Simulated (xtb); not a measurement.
xtb input (GFN1-xTB):

```bash
xtb mol.xyz --gfn 1 --sp --chrg 1 --uhf 1
```
mol.xyz:
```
5

C     -0.57228123     0.00747040    -0.00078176
F      0.71108630    -0.07346237    -0.05506023
H     -0.92248287     0.17658991     1.10430640
H     -0.90855118     1.12961277     0.01268942
H     -1.13505528    -0.68986378    -0.61676320
```

Output:

```
-----------------------------------------------------------
     |                   =====================                   |
     |                           x T B                           |
     |                   =====================                   |
     |                         S. Grimme                         |
     |          Mulliken Center for Theoretical Chemistry        |
     |                    University of Bonn                     |
      -----------------------------------------------------------

   xtb is free software: you can redistribute it and/or modify it under
   the terms of the GNU Lesser General Public License as published by
   the Free Software Foundation, either version 3 of the License, or
   (at your option) any later version.

   xtb is distributed in the hope that it will be useful,
   but WITHOUT ANY WARRANTY; without even the implied warranty of
   MERCHANTABILITY or FITNESS FOR A PARTICULAR PURPOSE.  See the
   GNU Lesser General Public License for more details.

   Cite this work as:
   * C. Bannwarth, E. Caldeweyher, S. Ehlert, A. Hansen, P. Pracht,
     J. Seibert, S. Spicher, S. Grimme, WIREs Comput. Mol. Sci., 2020, 11,
     e01493. DOI: 10.1002/wcms.1493

   for GFN2-xTB:
   * C. Bannwarth, S. Ehlert and S. Grimme., J. Chem. Theory Comput., 2019,
     15, 1652-1671. DOI: 10.1021/acs.jctc.8b01176
   for GFN1-xTB:
   * S. Grimme, C. Bannwarth, P. Shushkov, J. Chem. Theory Comput., 2017,
     13, 1989-2009. DOI: 10.1021/acs.jctc.7b00118
   for GFN0-xTB:
   * P. Pracht, E. Caldeweyher, S. Ehlert, S. Grimme, ChemRxiv, 2019, preprint.
     DOI: 10.26434/chemrxiv.8326202.v1
   for GFN-FF:
   * S. Spicher and S. Grimme, Angew. Chem. Int. Ed., 2020, 59, 15665-15673.
     DOI: 10.1002/anie.202004239

   for ALPB and GBSA implicit solvation:
   * S. Ehlert, M. Stahn, S. Spicher, S. Grimme, J. Chem. Theory Comput.,
     2021, 17, 4250-4261. DOI: 10.1021/acs.jctc.1c00471

   for ddCOSMO and CPCM-X implicit solvation:
   * M. Stahn, S. Ehlert, S. Grimme, J. Phys. Chem. A,
     2023, XX, XXXX-XXXX. DOI: 10.1021/acs.jpca.3c04382

   for DFT-D4:
   * E. Caldeweyher, C. Bannwarth and S. Grimme, J. Chem. Phys., 2017,
     147, 034112. DOI: 10.1063/1.4993215
   * E. Caldeweyher, S. Ehlert, A. Hansen, H. Neugebauer, S. Spicher,
     C. Bannwarth and S. Grimme, J. Chem. Phys., 2019, 150, 154122.
     DOI: 10.1063/1.5090222
   * E. Caldeweyher, J.-M. Mewes, S. Ehlert and S. Grimme, Phys. Chem. Chem. Phys.
     2020, 22, 8499-8512. DOI: 10.1039/D0CP00502A

   for sTDA-xTB:
   * S. Grimme and C. Bannwarth, J. Chem. Phys., 2016, 145, 054103.
     DOI: 10.1063/1.4959605

   in the mass-spec context:
   * V. Asgeirsson, C. Bauer and S. Grimme, Chem. Sci., 2017, 8, 4879.
     DOI: 10.1039/c7sc00601b
   * J. Koopman and S. Grimme, ACS Omega 2019, 4, 12, 15120-15133.
     DOI: 10.1021/acsomega.9b02011

   for metadynamics refer to:
   * S. Grimme, J. Chem. Theory Comput., 2019, 155, 2847-2862
     DOI: 10.1021/acs.jctc.9b00143

   for SPH calculations refer to:
   * S. Spicher and S. Grimme, J. Chem. Theory Comput., 2021, 17, 1701-1714
     DOI: 10.1021/acs.jctc.0c01306

   for ONIOM refer to:
   * C. Plett, A. Katbashev, S. Ehlert, S. Grimme, M. Bursch,
     Phys. Chem. Chem. Phys., 2023, 25, 17860-17868. DOI: 10.1039/D3CP02178E

   for DIPRO refer to:
   * J. Kohn, N. Gildemeister, S. Grimme, D. Fazzi, A. Hansen,
     J. Chem. Phys., 2023, just accepted.

   for PTB refer to:
   * S. Grimme, M. Mueller, A. Hansen, J. Chem. Phys., 2023, 158, 124111.
     DOI: 10.1063/5.0137838

   with help from (in alphabetical order)
   P. Atkinson, C. Bannwarth, F. Bohle, G. Brandenburg, E. Caldeweyher
   M. Checinski, S. Dohm, S. Ehlert, S. Ehrlich, I. Gerasimov, C. Hölzer
   A. Katbashev, J. Kohn, J. Koopman, C. Lavigne, S. Lehtola, F. März, M. Müller,
   F. Musil, H. Neugebauer, J. Pisarek, C. Plett, P. Pracht, F. Pultar,
   J. Seibert, P. Shushkov, S. Spicher, M. Stahn, M. Steiner, T. Strunk,
   J. Stückrath, T. Rose, and J. Unsleber

   ID    Z sym.   atoms
    1    6 C      1
    2    9 F      2
    3    1 H      3-5

           -------------------------------------------------
          |                Calculation Setup                |
           -------------------------------------------------

           -------------------------------------------------
          |                 G F N 1 - x T B                 |
           -------------------------------------------------

        Reference                      10.1021/acs.jctc.7b00118
      * Hamiltonian:
        H0-scaling (s, p, d)           1.850000    2.250000    2.000000
        zeta-weighting                 0.000000
      * Dispersion:
        s8                             2.400000
        a1                             0.630000
        a2                             5.000000
        s9                             0.000000
      * Repulsion:
        kExp                           1.500000
        rExp                           1.000000
      * Coulomb:
        alpha                          2.000000
        third order                    atomic
        anisotropic                    false
      * Halogen bond correction:
        rad-scale                      1.300000
        damping                        0.440000

          ...................................................
          :                      SETUP                      :
          :.................................................:
          :  # basis functions                  14          :
          :  # atomic orbitals                  14          :
          :  # shells                           10          :
          :  # electrons                        13          :
          :  # halogen bonds                     0          :
          :  max. iterations                   250          :
          :  Hamiltonian                  GFN1-xTB          :
          :  restarted?                      false          :
          :  GBSA solvation                  false          :
          :  PC potential                    false          :
          :  electronic temp.          300.0000000     K    :
          :  accuracy                    1.0000000          :
          :  -> integral cutoff          0.2500000E+02      :
          :  -> integral neglect         0.1000000E-07      :
          :  -> SCF convergence          0.1000000E-05 Eh   :
          :  -> wf. convergence          0.2000000E-04 e    :
          :  Broyden damping             0.4000000          :
          :  net charge                          1          :
          :  unpaired electrons                  1          :
          ...................................................

 iter      E             dE          RMSdq      gap      omega  full diag
   1     -8.2339471 -0.823395E+01  0.516E+00    8.93       0.0  T
   2     -8.2505374 -0.165903E-01  0.333E+00    8.88       1.0  T
   3     -8.2500030  0.534402E-03  0.125E+00    9.08       1.0  T
   4     -8.2528681 -0.286509E-02  0.167E-01    9.00       1.0  T
   5     -8.2529563 -0.882341E-04  0.242E-02    8.99       1.8  T
   6     -8.2529584 -0.204710E-05  0.118E-02    8.99       3.8  T
   7     -8.2529592 -0.812219E-06  0.862E-04    8.99      51.9  T
   8     -8.2529592 -0.262616E-08  0.140E-04    8.99     318.9  T
   9     -8.2529592 -0.176263E-09  0.119E-06    8.99   37430.4  T

   *** convergence criteria satisfied after 9 iterations ***

         #    Occupation            Energy/Eh            Energy/eV
      -------------------------------------------------------------
         1        2.0000           -1.2237034             -33.2987
         2        2.0000           -0.9958074             -27.0973
         3        2.0000           -0.9435526             -25.6754
         4        2.0000           -0.9321008             -25.3638
         5        2.0000           -0.9216799             -25.0802
         6        2.0000           -0.8380061             -22.8033
         7        1.0000           -0.7965970             -21.6765 (HOMO)
         8                         -0.4661541             -12.6847 (LUMO)
         9                         -0.3923953             -10.6776
        10                         -0.3870231             -10.5314
        11                         -0.2889918              -7.8639
        12                         -0.2397902              -6.5250
       ...                                ...                  ...
        14                          0.0086347               0.2350
      -------------------------------------------------------------
                  HL-Gap            0.3304429 Eh            8.9918 eV
             Fermi-level           -0.7243386 Eh          -19.7103 eV

 SCC (total)                   0 d,  0 h,  0 min,  0.005 sec
 SCC setup                      ...        0 min,  0.000 sec (  3.322%)
 Dispersion                     ...        0 min,  0.000 sec (  1.403%)
 classical contributions        ...        0 min,  0.000 sec (  0.615%)
 integral evaluation            ...        0 min,  0.001 sec ( 20.119%)
 iterations                     ...        0 min,  0.002 sec ( 36.567%)
 molecular gradient             ...        0 min,  0.001 sec ( 30.530%)
 printout                       ...        0 min,  0.000 sec (  6.935%)

         :::::::::::::::::::::::::::::::::::::::::::::::::::::
         ::                     SUMMARY                     ::
         :::::::::::::::::::::::::::::::::::::::::::::::::::::
         :: total energy              -8.205003769230 Eh    ::
         :: gradient norm              0.043112328835 Eh/a0 ::
         :: HOMO-LUMO gap              8.991809534770 eV    ::
         ::.................................................::
         :: SCC energy                -8.252959195157 Eh    ::
         :: -> electrostatic           0.178739533864 Eh    ::
         :: repulsion energy           0.048452342103 Eh    ::
         :: dispersion energy         -0.000496916176 Eh    ::
         :: halogen bond corr.         0.000000000000 Eh    ::
         :: add. restraining           0.000000000000 Eh    ::
         :: total charge               1.000000000000 e     ::
         :::::::::::::::::::::::::::::::::::::::::::::::::::::

           -------------------------------------------------
          |                Property Printout                |
           -------------------------------------------------

    * Orbital Energies and Occupations

         #    Occupation            Energy/Eh            Energy/eV
      -------------------------------------------------------------
         1        2.0000           -1.2237034             -33.2987
         2        2.0000           -0.9958074             -27.0973
         3        2.0000           -0.9435526             -25.6754
         4        2.0000           -0.9321008             -25.3638
         5        2.0000           -0.9216799             -25.0802
         6        2.0000           -0.8380061             -22.8033
         7        1.0000           -0.7965970             -21.6765 (HOMO)
         8                         -0.4661541             -12.6847 (LUMO)
         9                         -0.3923953             -10.6776
        10                         -0.3870231             -10.5314
        11                         -0.2889918              -7.8639
        12                         -0.2397902              -6.5250
        13                         -0.0666422              -1.8134
        14                          0.0086347               0.2350
      -------------------------------------------------------------
                  HL-Gap            0.3304429 Eh            8.9918 eV
             Fermi-level           -0.7243386 Eh          -19.7103 eV

  Mulliken/CM5 charges         n(s)   n(p)   n(d)
     1C     0.30149  0.19669   1.074  2.624  0.000
     2F    -0.01685 -0.05171   1.800  5.217  0.000
Note: The following floating-point exceptions are signalling: IEEE_DENORMAL
normal termination of xtb
     3H     0.26897  0.31254   0.731  0.000  0.000
     4H     0.26897  0.31254   0.731  0.000  0.000
     5H     0.17742  0.22995   0.823  0.000  0.000

Wiberg/Mayer (AO) data.
largest (>0.10) Wiberg bond orders for each atom

 ---------------------------------------------------------------------------
     #   Z sym  total        # sym  WBO       # sym  WBO       # sym  WBO
 ---------------------------------------------------------------------------
     1   6 C    3.642 --     2 F    1.237     5 H    0.941     3 H    0.732
                             4 H    0.732
     2   9 F    1.392 --     1 C    1.237
     3   1 H    0.910 --     1 C    0.732     4 H    0.110
     4   1 H    0.910 --     1 C    0.732     3 H    0.110
     5   1 H    0.972 --     1 C    0.941
 ---------------------------------------------------------------------------

Topologies differ in total number of bonds
Writing topology from bond orders to xtbtopo.mol

 dipole moment from electron density (au)
     X       Y       Z
  -1.6631   0.5259   0.4379  total (Debye):    4.571

           -------------------------------------------------
          | TOTAL ENERGY               -8.205003769230 Eh   |
          | GRADIENT NORM               0.043112328835 Eh/α |
          | HOMO-LUMO GAP               8.991809534770 eV   |
           -------------------------------------------------

------------------------------------------------------------------------
------------------------------------------------------------------------
 total:
 SCF:
```
